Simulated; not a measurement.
# SiH4 (singlet): trial inputs and their diagnosis at distance Si1–H5 = 4.996 Å

2 inputs are run for SiH4 (singlet) as typed; the log has to tell whether the result can be used and what must change.

Computed with an electronic-structure code, Gaussian basis. Level: the settings change from run to run.

18 further runs of the same task are left out: 2 for a mislabelled method, 12 that didn't finish, 4 set aside as unsound or not needed.

## Step 1: The geometry

The geometry derives from a PBE0/def2-TZVP stationary point (not a proven minimum). One bond is set to the value named and the two fragments are kept rigid.

5 atoms, charge 0, spin multiplicity 1.

Atoms are counted from 1 here; the program's logs count them from 0.

Bond lengths: Si1–H2 1.485 Å, Si1–H3 1.485 Å, Si1–H4 1.485 Å. Angles: H2–Si1–H3 109.5°, H2–Si1–H4 109.5°, H3–Si1–H4 109.5°.

Geometry (Å):

```xyz
5
H4Si
Si   -0.06372    0.06382    0.06333
H     0.79213    0.92257    0.92016
H    -0.92327   -0.79060    0.92077
H    -0.91845    0.91936   -0.79782
H     2.82506   -2.82975   -2.80760
```

## Step 2: Attempt 1

in.yaml reads:

```yaml
crystal:
  periodic: [false, false, false]
  atoms:
    - {symbol: Si, position_ang: [-0.063719, 0.063824, 0.063325]}
    - {symbol: H, position_ang: [0.792131, 0.922569, 0.920156]}
    - {symbol: H, position_ang: [-0.923270, -0.790599, 0.920770]}
    - {symbol: H, position_ang: [-0.918448, 0.919359, -0.797824]}
    - {symbol: H, position_ang: [2.825059, -2.829747, -2.807602]}
basis:
  gaussian: {orbitals: "6-31++G**"}
magnetization: {spin_polarized: false}
correlation: {method: mp2, frozen_orbitals: {Si: 20}}
output: {forces: true}
```

On the command line:

```console
$ dft run in.yaml --threads 1 --pin off --events-out ev --progress --plain --max-ram 2393MiB
```

Standard output:

```text
Functional definition: HF
  name "HF"
  cite "Fock, Z. Phys. 61, 126 (1930) doi:10.1007/BF01340294"
  parent pbe
  exchange = exact_x
  correlation = 0
Error: "frozen_orbitals" has no count for H
```

Run time: 0.03 s. Hardware: 1 thread of Intel Xeon 6975P-C, shared host.

Diagnosis: The run was refused. The frozen-orbital counts are incomplete or too large. Fix: leave frozen_orbitals out, or give each element a count that its core has.

## Step 3: Attempt 2

in.yaml reads:

```yaml
crystal:
  periodic: [false, false, false]
  atoms:
    - {symbol: Si, position_ang: [-0.063719, 0.063824, 0.063325]}
    - {symbol: H, position_ang: [0.792131, 0.922569, 0.920156]}
    - {symbol: H, position_ang: [-0.923270, -0.790599, 0.920770]}
    - {symbol: H, position_ang: [-0.918448, 0.919359, -0.797824]}
    - {symbol: H, position_ang: [2.825059, -2.829747, -2.807602]}
basis:
  gaussian: {orbitals: def2-mTZVP, fitting: {mean_field: def2-universal-jkfit}}
magnetization: {spin_polarized: false, initial_magnetization: 1}
hamiltonian: {xc: {name: B3LYP}}
correlation: {method: ccsdt_q_b, electrons: outside_noble_gas}
output: {forces: true}
```

Same command.

Standard output:

```text
Error: a molecule whose nuclei and cores have a total charge of 18 cannot have a net charge of 0 together with 1 unpaired electrons
```

Wall time 0.03 s (1 thread of Intel Xeon 6975P-C, shared host).

What is wrong: The run was refused. The number of unpaired electrons doesn't fit the electron count. Cure: make charge and initial_magnetization agree.

## Step 4: How the runs ended

```csv
attempt,level,ended,cause,time
1,MP2 on RHF/6-31++G**,refused,the frozen-orbital counts are incomplete or too large,0.03 s
2,CCSDT(Q)/B/def2-mTZVP,refused,the number of unpaired electrons doesn't fit the electron count,0.03 s
```

2 refused.
